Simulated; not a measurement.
**BNH (quartet): inputs that go wrong at distance N2–H3 = 1.618 Å**

1 input is run for BNH (quartet) as typed; the log has to tell whether the result can be used and what must change.

Method: the settings change from run to run; program: unnamed code, Gaussian basis.

20 further runs of the same task are left out: 1 for a mislabelled method, 1 for a known fault of the program, 12 that didn't finish, 6 set aside as unsound or not needed.

**1. What is computed**

The geometry derives from a PBE0/def2-TZVP stationary point (not a proven minimum). One bond is set to the value named and the two fragments are kept rigid.

3 atoms, charge 0, spin multiplicity 4.

Atoms are counted from 1 here; the program's logs count them from 0.

Bond lengths: B1–N2 1.465 Å.

**2. Input 1**

in.yaml

```yaml
crystal:
  periodic: [false, false, false]
  atoms:
    - {symbol: B, position_ang: [0.000000, 0.059771, 0.875067]}
    - {symbol: N, position_ang: [0.000000, -0.137598, -0.576635]}
    - {symbol: H, position_ang: [0.000000, 1.271018, -1.372704]}
basis:
  gaussian: {orbitals: 6-31G}
magnetization: {spin_polarized: false, initial_magnetization: 3}
correlation: {method: fic_mrcisd_q, electrons: outside_noble_gas, active_space: {window: {electrons: 5, orbitals: 5}, states: [{multiplicity: 4, irrep: E1u, weights: [1]}]}}
```

The run is started by

```bash
> dft run in.yaml --threads 1 --pin off --events-out ev --progress --plain --max-ram 2393MiB
```

The program printed:

```text
Functional definition: HF
  name "HF"
  cite "Fock, Z. Phys. 61, 126 (1930) doi:10.1007/BF01340294"
  parent pbe
  exchange = exact_x
  correlation = 0
the irreps are read with x along [0.000, 1.000, 0.000], y along [0.000, 0.000, 1.000] and z along [1.000, 0.000, 0.000] of the geometry given
468 factors; integrals over basis functions are off by at most 6.5e-8 eV
mean field evaluation 1: about -2159.0781 eV, gradient 1.3e1 eV
mean field evaluation 2: about -2159.0820 eV, gradient 1.3e1 eV
mean field evaluation 4: about -2160.3840 eV, gradient 5.2e0 eV
mean field evaluation 8: about -2160.7359 eV, gradient 2.7e-1 eV
mean field evaluation 16: about -2156.7562 eV, gradient 2.5e1 eV
mean field evaluation 32: about -2160.0281 eV, gradient 8.3e-6 eV
mean field evaluation 64: about -2160.6844 eV, gradient 8.4e-1 eV
mean field evaluation 96: about -2160.1962 eV, gradient 1.0e0 eV
mean field -2160.73820030 eV, -79.4056642601 hartree, gradient 7.2e-7 eV, S^2 3.750000; 12 other end points of the search recorded, 0 dependent functions left out
reference -2160.73820030 eV, -79.4056642601 hartree; 8, 5 occupied and 12, 15 virtual orbitals, 468 factors
Error: the irrep E1u is not accepted for these orbitals, which take A', A'', or 1 to 2
```

Wall time 0.33 s (1 thread of Arm Neoverse V1, shared host).

What is wrong: The run stopped with an error. The symmetry label isn't in the molecule's group. To mend it, name an irrep that the log lists.

**3. How the runs ended**

```
input                level                ended                                             cause    time
    1  MRCISD+Q(5,5)/6-31G  stopped by an error  the symmetry label isn't in the molecule's group  0.33 s
```

1 stopped by an error.
